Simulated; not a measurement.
# Al₂B (doublet): PBE, BLYP, r2SCAN, B97M-V, PBE0, B3LYP, wB97M-V over vertical spin and charge gaps, def2-QZVPP

Aim: run Al₂B (doublet) with these functionals over vertical spin and charge gaps, and hold them against the top wave-function level at the same points.

Method: def2-QZVPP, all electrons in the functionals; program: unnamed code, Gaussian basis.

To be run: PBE, BLYP, r2SCAN, B97M-V, PBE0, B3LYP, wB97M-V, at charge 0, doublet; charge 0, quartet; charge 1, singlet; charge 1, triplet.

2 further runs of the same task are left out: 2 set aside as unsound or not needed.

### Step 1. What is computed

The geometry is a PBE0/def2-TZVP stationary point (not a proven minimum).

3 atoms, charge 0, spin multiplicity 2.

Atoms are counted from 1 here; the program's logs count them from 0.

Bond lengths: Al1–B2 2.081 Å, B2–Al3 2.081 Å. Angles: Al1–B2–Al3 180.0°.

No dispersion term is added; B97M-V, wB97M-V hold VV10 nonlocal correlation. B3LYP takes the VWN-RPA correlation.

The geometry shown and the zero of energy belong to the point charge 0, doublet. The yardstick, UCCSD(T), and other wave-function levels (R restricted, U unrestricted, valence and pair active spaces) come from earlier runs.

### Step 2. PBE, charge 0, doublet

Input file in.yaml:

```yaml
crystal:
  periodic: [false, false, false]
  atoms:
    - {symbol: Al, position_ang: [0.000000, 0.000000, 2.080901]}
    - {symbol: B, position_ang: [0.000000, 0.000000, 0.000000]}
    - {symbol: Al, position_ang: [0.000000, 0.000000, -2.080901]}
basis:
  gaussian: {orbitals: "def2-QZVPP.json"}
magnetization: {spin_polarized: true, initial_magnetization: 1}
hamiltonian: {xc: {name: PBE}}
output: {orbitals: {seedname: orbitals}}
```

The run is started by

```
dft run in.yaml --threads 1 --pin off --events-out ev --progress --plain --max-ram 2393MiB
```

The program printed (excerpt; [...] marks lines left out):

```text
Functional definition: PBE
  name "PBE"
  cite "Perdew, Burke & Ernzerhof, Phys. Rev. Lett. 77, 3865 (1996) doi:10.1103/PhysRevLett.77.3865"
  parent pbe
[...]
885 factors; their error is unknown
[...]
mean field -13858.06006912 eV, -509.2743142098 hartree, gradient 8.7e-7 eV, S^2 1.773022; 17 other end points of the search recorded, 0 dependent functions left out
reference -13858.06011139 eV, -509.2743157629 hartree; 16, 15 occupied and 181, 182 virtual orbitals, 885 factors
Total energy: -13858.06011139 eV, -509.2743157629 hartree
```

Wall time 97 s (1 thread of Arm Neoverse V2, shared host); peak memory 0.55 GiB.

From the report: ⟨S²⟩ of the determinant 1.773 (pure doublet: 0.75). The determinant is far from a pure spin state, so its energy mixes those of several spin states (harmless only where they are near-degenerate, as at dissociation).

### Step 3. PBE, charge 0, quartet

Changes to in.yaml since step 2:

```diff
@@ -8,3 +8,3 @@
   gaussian: {orbitals: "def2-QZVPP.json"}
-magnetization: {spin_polarized: true, initial_magnetization: 1}
+magnetization: {spin_polarized: true, initial_magnetization: 3}
 hamiltonian: {xc: {name: PBE}}
```

Launched as before.

The program printed (excerpt; [...] marks lines left out):

```text
Functional definition: PBE
  name "PBE"
  cite "Perdew, Burke & Ernzerhof, Phys. Rev. Lett. 77, 3865 (1996) doi:10.1103/PhysRevLett.77.3865"
  parent pbe
[...]
885 factors; their error is unknown
[...]
mean field -13858.23558732 eV, -509.2807643847 hartree, gradient 2.6e-5 eV, S^2 3.752914; 5 other end points of the search recorded, 0 dependent functions left out
reference -13858.23563100 eV, -509.2807659897 hartree; 17, 14 occupied and 180, 183 virtual orbitals, 885 factors
Total energy: -13858.23563100 eV, -509.2807659897 hartree
```

Run time: 17 s. Hardware: 1 thread of Arm Neoverse V2, shared host; peak memory 0.47 GiB.

From the report: ⟨S²⟩ of the determinant 3.753 (pure quartet: 3.75).

From charge 0, doublet: -0.176 eV.

### Step 4. PBE, charge 1, singlet

Changes to in.yaml since step 3:

```diff
@@ -8,3 +8,4 @@
   gaussian: {orbitals: "def2-QZVPP.json"}
-magnetization: {spin_polarized: true, initial_magnetization: 3}
+total_charge: 1
+magnetization: {spin_polarized: true, initial_magnetization: 0}
 hamiltonian: {xc: {name: PBE}}
```

Launched as before.

The program printed (excerpt; [...] marks lines left out):

```text
Functional definition: PBE
  name "PBE"
  cite "Perdew, Burke & Ernzerhof, Phys. Rev. Lett. 77, 3865 (1996) doi:10.1103/PhysRevLett.77.3865"
  parent pbe
[...]
885 factors; their error is unknown
[...]
mean field -13851.09511382 eV, -509.0183568233 hartree, gradient 2.2e-6 eV, S^2 1.007341; 20 other end points of the search recorded, 0 dependent functions left out
reference -13851.09515907 eV, -509.0183584864 hartree; 15, 15 occupied and 182, 182 virtual orbitals, 885 factors
Total energy: -13851.09515907 eV, -509.0183584864 hartree
```

It took 78 s on 1 thread of Arm Neoverse V2, shared host; peak memory 0.54 GiB.

From the report: ⟨S²⟩ of the determinant 1.007 (pure singlet: 0.00). The determinant is far from a pure spin state, so its energy mixes those of several spin states (harmless only where they are near-degenerate, as at dissociation).

From charge 0, doublet: +6.965 eV.

### Step 5. PBE, charge 1, triplet

Changes to in.yaml since step 4:

```diff
@@ -9,3 +9,3 @@
 total_charge: 1
-magnetization: {spin_polarized: true, initial_magnetization: 0}
+magnetization: {spin_polarized: true, initial_magnetization: 2}
 hamiltonian: {xc: {name: PBE}}
```

Same command.

The program printed (excerpt; [...] marks lines left out):

```text
Functional definition: PBE
  name "PBE"
  cite "Perdew, Burke & Ernzerhof, Phys. Rev. Lett. 77, 3865 (1996) doi:10.1103/PhysRevLett.77.3865"
  parent pbe
[...]
885 factors; their error is unknown
[...]
mean field -13851.28134670 eV, -509.0252007557 hartree, gradient 1.1e-6 eV, S^2 2.010885; 14 other end points of the search recorded, 0 dependent functions left out
reference -13851.28139344 eV, -509.0252024733 hartree; 16, 14 occupied and 181, 183 virtual orbitals, 885 factors
Total energy: -13851.28139344 eV, -509.0252024733 hartree
```

Wall time 39 s (1 thread of Arm Neoverse V2, shared host); peak memory 0.53 GiB.

From the report: ⟨S²⟩ of the determinant 2.011 (pure triplet: 2.00).

From charge 0, doublet: +6.779 eV.

### Step 6. BLYP, charge 0, doublet

Changes to in.yaml since step 5:

```diff
@@ -8,5 +8,3 @@
   gaussian: {orbitals: "def2-QZVPP.json"}
-total_charge: 1
-magnetization: {spin_polarized: true, initial_magnetization: 2}
-hamiltonian: {xc: {name: PBE}}
-output: {orbitals: {seedname: orbitals}}
+magnetization: {spin_polarized: true, initial_magnetization: 1}
+hamiltonian: {xc: {name: BLYP}}
```

The command is unchanged.

The program printed (excerpt; [...] marks lines left out):

```text
Functional definition: BLYP
  name "BLYP"
  cite "Becke, Phys. Rev. A 38, 3098 (1988) doi:10.1103/PhysRevA.38.3098"
  cite "Lee, Yang & Parr, Phys. Rev. B 37, 785 (1988) doi:10.1103/PhysRevB.37.785"
[...]
885 factors; their error is unknown
[...]
mean field -13866.65006513 eV, -509.5899907406 hartree, gradient 2.6e-6 eV, S^2 1.765142; 22 other end points of the search recorded, 0 dependent functions left out
reference -13866.65033854 eV, -509.5900007883 hartree; 16, 15 occupied and 181, 182 virtual orbitals, 885 factors
Total energy: -13866.65033854 eV, -509.5900007883 hartree
```

Run time: 1.7 min. Hardware: 1 thread of Arm Neoverse V2, shared host; peak memory 0.55 GiB.

From the report: ⟨S²⟩ of the determinant 1.765 (pure doublet: 0.75). The determinant is far from a pure spin state, so its energy mixes those of several spin states (harmless only where they are near-degenerate, as at dissociation).

### Step 7. BLYP, charge 0, quartet

Changes to in.yaml since step 6:

```diff
@@ -8,3 +8,3 @@
   gaussian: {orbitals: "def2-QZVPP.json"}
-magnetization: {spin_polarized: true, initial_magnetization: 1}
+magnetization: {spin_polarized: true, initial_magnetization: 3}
 hamiltonian: {xc: {name: BLYP}}
```

Launched as before.

The program printed (excerpt; [...] marks lines left out):

```text
Functional definition: BLYP
  name "BLYP"
  cite "Becke, Phys. Rev. A 38, 3098 (1988) doi:10.1103/PhysRevA.38.3098"
  cite "Lee, Yang & Parr, Phys. Rev. B 37, 785 (1988) doi:10.1103/PhysRevB.37.785"
[...]
885 factors; their error is unknown
[...]
mean field -13866.81449904 eV, -509.5960335754 hartree, gradient 2.2e-5 eV, S^2 3.753074; 5 other end points of the search recorded, 0 dependent functions left out
reference -13866.81477306 eV, -509.5960436454 hartree; 17, 14 occupied and 180, 183 virtual orbitals, 885 factors
Total energy: -13866.81477306 eV, -509.5960436454 hartree
```

Wall time 23 s (1 thread of Arm Neoverse V2, shared host); peak memory 0.51 GiB.

From the report: ⟨S²⟩ of the determinant 3.753 (pure quartet: 3.75).

From charge 0, doublet: -0.164 eV.

### Step 8. BLYP, charge 1, singlet

Changes to in.yaml since step 7:

```diff
@@ -8,3 +8,4 @@
   gaussian: {orbitals: "def2-QZVPP.json"}
-magnetization: {spin_polarized: true, initial_magnetization: 3}
+total_charge: 1
+magnetization: {spin_polarized: true, initial_magnetization: 0}
 hamiltonian: {xc: {name: BLYP}}
```

Launched as before.

The program printed (excerpt; [...] marks lines left out):

```text
Functional definition: BLYP
  name "BLYP"
  cite "Becke, Phys. Rev. A 38, 3098 (1988) doi:10.1103/PhysRevA.38.3098"
  cite "Lee, Yang & Parr, Phys. Rev. B 37, 785 (1988) doi:10.1103/PhysRevB.37.785"
[...]
885 factors; their error is unknown
[...]
mean field -13859.90850934 eV, -509.3422431347 hartree, gradient 9.0e-7 eV, S^2 1.005269; 20 other end points of the search recorded, 0 dependent functions left out
reference -13859.90880727 eV, -509.3422540836 hartree; 15, 15 occupied and 182, 182 virtual orbitals, 885 factors
Total energy: -13859.90880727 eV, -509.3422540836 hartree
```

Wall time 83 s (1 thread of Arm Neoverse V2, shared host); peak memory 0.54 GiB.

From the report: ⟨S²⟩ of the determinant 1.005 (pure singlet: 0.00). The determinant is far from a pure spin state, so its energy mixes those of several spin states (harmless only where they are near-degenerate, as at dissociation).

From charge 0, doublet: +6.742 eV.

### Step 9. BLYP, charge 1, triplet

Changes to in.yaml since step 8:

```diff
@@ -9,3 +9,3 @@
 total_charge: 1
-magnetization: {spin_polarized: true, initial_magnetization: 0}
+magnetization: {spin_polarized: true, initial_magnetization: 2}
 hamiltonian: {xc: {name: BLYP}}
```

The command is unchanged.

The program printed (excerpt; [...] marks lines left out):

```text
Functional definition: BLYP
  name "BLYP"
  cite "Becke, Phys. Rev. A 38, 3098 (1988) doi:10.1103/PhysRevA.38.3098"
  cite "Lee, Yang & Parr, Phys. Rev. B 37, 785 (1988) doi:10.1103/PhysRevB.37.785"
[...]
885 factors; their error is unknown
[...]
mean field -13860.04027251 eV, -509.3470853421 hartree, gradient 2.3e-6 eV, S^2 2.007693; 13 other end points of the search recorded, 0 dependent functions left out
reference -13860.04057197 eV, -509.3470963468 hartree; 16, 14 occupied and 181, 183 virtual orbitals, 885 factors
Total energy: -13860.04057197 eV, -509.3470963468 hartree
```

It took 62 s on 1 thread of Arm Neoverse V2, shared host; peak memory 0.53 GiB.

From the report: ⟨S²⟩ of the determinant 2.008 (pure triplet: 2.00).

From charge 0, doublet: +6.610 eV.

### Step 10. r2SCAN, charge 0, doublet

Changes to in.yaml since step 9:

```diff
@@ -8,4 +8,3 @@
   gaussian: {orbitals: "def2-QZVPP.json"}
-total_charge: 1
-magnetization: {spin_polarized: true, initial_magnetization: 2}
-hamiltonian: {xc: {name: BLYP}}
+magnetization: {spin_polarized: true, initial_magnetization: 1}
+hamiltonian: {xc: {name: r2SCAN}}
```

The command is unchanged.

The program printed (excerpt; [...] marks lines left out):

```text
Functional definition: r2SCAN
  name "r2SCAN"
  cite "Furness, Kaplan, Ning, Perdew & Sun, J. Phys. Chem. Lett. 11, 8208 (2020) doi:10.1021/acs.jpclett.0c02405"
  cite "Furness, Kaplan, Ning, Perdew & Sun, J. Phys. Chem. Lett. 11, 9248 (2020) doi:10.1021/acs.jpclett.0c03077"
  parent r2scan
[...]
885 factors; their error is unknown
[...]
mean field -13864.35258643 eV, -509.5055599557 hartree, gradient 1.3e-6 eV, S^2 1.798256; 19 other end points of the search recorded, 0 dependent functions left out
reference -13864.35261068 eV, -509.5055608468 hartree; 16, 15 occupied and 181, 182 virtual orbitals, 885 factors
Total energy: -13864.35261068 eV, -509.5055608468 hartree
```

It took 4 min on 1 thread of Arm Neoverse V2, shared host; peak memory 0.6 GiB.

From the report: ⟨S²⟩ of the determinant 1.798 (pure doublet: 0.75). The determinant is far from a pure spin state, so its energy mixes those of several spin states (harmless only where they are near-degenerate, as at dissociation).

### Step 11. r2SCAN, charge 0, quartet

Changes to in.yaml since step 10:

```diff
@@ -8,3 +8,3 @@
   gaussian: {orbitals: "def2-QZVPP.json"}
-magnetization: {spin_polarized: true, initial_magnetization: 1}
+magnetization: {spin_polarized: true, initial_magnetization: 3}
 hamiltonian: {xc: {name: r2SCAN}}
```

The command is unchanged.

The program printed (excerpt; [...] marks lines left out):

```text
Functional definition: r2SCAN
  name "r2SCAN"
  cite "Furness, Kaplan, Ning, Perdew & Sun, J. Phys. Chem. Lett. 11, 8208 (2020) doi:10.1021/acs.jpclett.0c02405"
  cite "Furness, Kaplan, Ning, Perdew & Sun, J. Phys. Chem. Lett. 11, 9248 (2020) doi:10.1021/acs.jpclett.0c03077"
  parent r2scan
[...]
885 factors; their error is unknown
[...]
mean field -13864.46157373 eV, -509.5095651650 hartree, gradient 3.2e-5 eV, S^2 3.755763; 7 other end points of the search recorded, 0 dependent functions left out
reference -13864.46159794 eV, -509.5095660546 hartree; 17, 14 occupied and 180, 183 virtual orbitals, 885 factors
Total energy: -13864.46159794 eV, -509.5095660546 hartree
```

It took 61 s on 1 thread of Arm Neoverse V2, shared host; peak memory 0.54 GiB.

From the report: ⟨S²⟩ of the determinant 3.756 (pure quartet: 3.75).

From charge 0, doublet: -0.109 eV.

### Step 12. r2SCAN, charge 1, singlet

Changes to in.yaml since step 11:

```diff
@@ -8,3 +8,4 @@
   gaussian: {orbitals: "def2-QZVPP.json"}
-magnetization: {spin_polarized: true, initial_magnetization: 3}
+total_charge: 1
+magnetization: {spin_polarized: true, initial_magnetization: 0}
 hamiltonian: {xc: {name: r2SCAN}}
```

Launched as before.

The program printed (excerpt; [...] marks lines left out):

```text
Functional definition: r2SCAN
  name "r2SCAN"
  cite "Furness, Kaplan, Ning, Perdew & Sun, J. Phys. Chem. Lett. 11, 8208 (2020) doi:10.1021/acs.jpclett.0c02405"
  cite "Furness, Kaplan, Ning, Perdew & Sun, J. Phys. Chem. Lett. 11, 9248 (2020) doi:10.1021/acs.jpclett.0c03077"
  parent r2scan
[...]
885 factors; their error is unknown
[...]
mean field -13857.40803394 eV, -509.2503523589 hartree, gradient 1.0e-5 eV, S^2 1.560000; 20 other end points of the search recorded, 0 dependent functions left out
reference -13857.40805523 eV, -509.2503531411 hartree; 15, 15 occupied and 182, 182 virtual orbitals, 885 factors
Total energy: -13857.40805523 eV, -509.2503531411 hartree
```

Wall time 2.7 min (1 thread of Arm Neoverse V2, shared host); peak memory 0.6 GiB.

From the report: ⟨S²⟩ of the determinant 1.560 (pure singlet: 0.00). The determinant is far from a pure spin state, so its energy mixes those of several spin states (harmless only where they are near-degenerate, as at dissociation).

From charge 0, doublet: +6.945 eV.

### Step 13. r2SCAN, charge 1, triplet

Changes to in.yaml since step 12:

```diff
@@ -9,3 +9,3 @@
 total_charge: 1
-magnetization: {spin_polarized: true, initial_magnetization: 0}
+magnetization: {spin_polarized: true, initial_magnetization: 2}
 hamiltonian: {xc: {name: r2SCAN}}
```

Launched as before.

The program printed (excerpt; [...] marks lines left out):

```text
Functional definition: r2SCAN
  name "r2SCAN"
  cite "Furness, Kaplan, Ning, Perdew & Sun, J. Phys. Chem. Lett. 11, 8208 (2020) doi:10.1021/acs.jpclett.0c02405"
  cite "Furness, Kaplan, Ning, Perdew & Sun, J. Phys. Chem. Lett. 11, 9248 (2020) doi:10.1021/acs.jpclett.0c03077"
  parent r2scan
[...]
885 factors; their error is unknown
[...]
mean field -13857.50598438 eV, -509.2539519710 hartree, gradient 7.3e-6 eV, S^2 2.552778; 18 other end points of the search recorded, 0 dependent functions left out
reference -13857.50600574 eV, -509.2539527561 hartree; 16, 14 occupied and 181, 183 virtual orbitals, 885 factors
Total energy: -13857.50600574 eV, -509.2539527561 hartree
```

Wall time 2.8 min (1 thread of Arm Neoverse V2, shared host); peak memory 0.6 GiB.

From the report: ⟨S²⟩ of the determinant 2.553 (pure triplet: 2.00). The determinant is far from a pure spin state, so its energy mixes those of several spin states (harmless only where they are near-degenerate, as at dissociation).

From charge 0, doublet: +6.847 eV.

### Step 14. B97M-V, charge 0, doublet

Changes to in.yaml since step 13:

```diff
@@ -8,4 +8,3 @@
   gaussian: {orbitals: "def2-QZVPP.json"}
-total_charge: 1
-magnetization: {spin_polarized: true, initial_magnetization: 2}
-hamiltonian: {xc: {name: r2SCAN}}
+magnetization: {spin_polarized: true, initial_magnetization: 1}
+hamiltonian: {xc: {name: B97M-V}}
```

Same command.

The program printed (excerpt; [...] marks lines left out):

```text
Functional definition: B97M-V
  name "B97M-V"
  cite "Mardirossian & Head-Gordon, J. Chem. Phys. 142, 074111 (2015) doi:10.1063/1.4907719"
  cite "Becke, J. Chem. Phys. 107, 8554 (1997) doi:10.1063/1.475007"
  cite "Vydrov & Van Voorhis, J. Chem. Phys. 133, 244103 (2010) doi:10.1063/1.3521275"
  # Of w^i u^j: cxij and so on, Table III.
[...]
  gx(w, u) = cx00 + cx01*u + cx02*u^2 + (cx10 + cx11*u)*w
[...]
  gos(w, u) = cos00 + cos01*u + cos03*u^3 + cos10*w + cos32*w^3*u^2
[...]
      + integral(e_c_pw_mod_opposite_spin*gos(b97_w_opposite, b97_u_opposite)) + vv10(b, c)
885 factors; their error is unknown
[...]
mean field -13863.25702039 eV, -509.4652986462 hartree, gradient 2.9e-6 eV, S^2 1.767928; 18 other end points of the search recorded, 0 dependent functions left out
reference -13863.25708045 eV, -509.4653008534 hartree; 16, 15 occupied and 181, 182 virtual orbitals, 885 factors
Total energy: -13863.25708045 eV, -509.4653008534 hartree
```

Wall time 3.7 min (1 thread of Arm Neoverse V2, shared host); peak memory 0.69 GiB.

From the report: ⟨S²⟩ of the determinant 1.768 (pure doublet: 0.75). The determinant is far from a pure spin state, so its energy mixes those of several spin states (harmless only where they are near-degenerate, as at dissociation).

### Step 15. B97M-V, charge 0, quartet

Changes to in.yaml since step 14:

```diff
@@ -8,3 +8,3 @@
   gaussian: {orbitals: "def2-QZVPP.json"}
-magnetization: {spin_polarized: true, initial_magnetization: 1}
+magnetization: {spin_polarized: true, initial_magnetization: 3}
 hamiltonian: {xc: {name: B97M-V}}
```

The command is unchanged.

The program printed (excerpt; [...] marks lines left out):

```text
Functional definition: B97M-V
  name "B97M-V"
  cite "Mardirossian & Head-Gordon, J. Chem. Phys. 142, 074111 (2015) doi:10.1063/1.4907719"
  cite "Becke, J. Chem. Phys. 107, 8554 (1997) doi:10.1063/1.475007"
  cite "Vydrov & Van Voorhis, J. Chem. Phys. 133, 244103 (2010) doi:10.1063/1.3521275"
  # Of w^i u^j: cxij and so on, Table III.
[...]
  gx(w, u) = cx00 + cx01*u + cx02*u^2 + (cx10 + cx11*u)*w
[...]
  gos(w, u) = cos00 + cos01*u + cos03*u^3 + cos10*w + cos32*w^3*u^2
[...]
      + integral(e_c_pw_mod_opposite_spin*gos(b97_w_opposite, b97_u_opposite)) + vv10(b, c)
885 factors; their error is unknown
[...]
mean field -13863.60579427 eV, -509.4781158500 hartree, gradient 1.9e-5 eV, S^2 3.758159; 5 other end points of the search recorded, 0 dependent functions left out
reference -13863.60585500 eV, -509.4781180817 hartree; 17, 14 occupied and 180, 183 virtual orbitals, 885 factors
Total energy: -13863.60585500 eV, -509.4781180817 hartree
```

It took 49 s on 1 thread of Arm Neoverse V2, shared host; peak memory 0.56 GiB.

From the report: ⟨S²⟩ of the determinant 3.758 (pure quartet: 3.75).

From charge 0, doublet: -0.349 eV.

### Step 16. B97M-V, charge 1, singlet

Changes to in.yaml since step 15:

```diff
@@ -8,3 +8,4 @@
   gaussian: {orbitals: "def2-QZVPP.json"}
-magnetization: {spin_polarized: true, initial_magnetization: 3}
+total_charge: 1
+magnetization: {spin_polarized: true, initial_magnetization: 0}
 hamiltonian: {xc: {name: B97M-V}}
```

Launched as before.

The program printed (excerpt; [...] marks lines left out):

```text
Functional definition: B97M-V
  name "B97M-V"
  cite "Mardirossian & Head-Gordon, J. Chem. Phys. 142, 074111 (2015) doi:10.1063/1.4907719"
  cite "Becke, J. Chem. Phys. 107, 8554 (1997) doi:10.1063/1.475007"
  cite "Vydrov & Van Voorhis, J. Chem. Phys. 133, 244103 (2010) doi:10.1063/1.3521275"
  # Of w^i u^j: cxij and so on, Table III.
[...]
  gx(w, u) = cx00 + cx01*u + cx02*u^2 + (cx10 + cx11*u)*w
[...]
  gos(w, u) = cos00 + cos01*u + cos03*u^3 + cos10*w + cos32*w^3*u^2
[...]
      + integral(e_c_pw_mod_opposite_spin*gos(b97_w_opposite, b97_u_opposite)) + vv10(b, c)
885 factors; their error is unknown
[...]
mean field -13856.36407176 eV, -509.2119874562 hartree, gradient 2.4e-5 eV, S^2 1.307497; 23 other end points of the search recorded, 0 dependent functions left out
reference -13856.36413819 eV, -509.2119898976 hartree; 15, 15 occupied and 182, 182 virtual orbitals, 885 factors
Total energy: -13856.36413819 eV, -509.2119898976 hartree
```

Wall time 3.9 min (1 thread of Arm Neoverse V2, shared host); peak memory 0.71 GiB.

From the report: ⟨S²⟩ of the determinant 1.307 (pure singlet: 0.00). The determinant is far from a pure spin state, so its energy mixes those of several spin states (harmless only where they are near-degenerate, as at dissociation).

From charge 0, doublet: +6.893 eV.

[end of part 1 of 2]
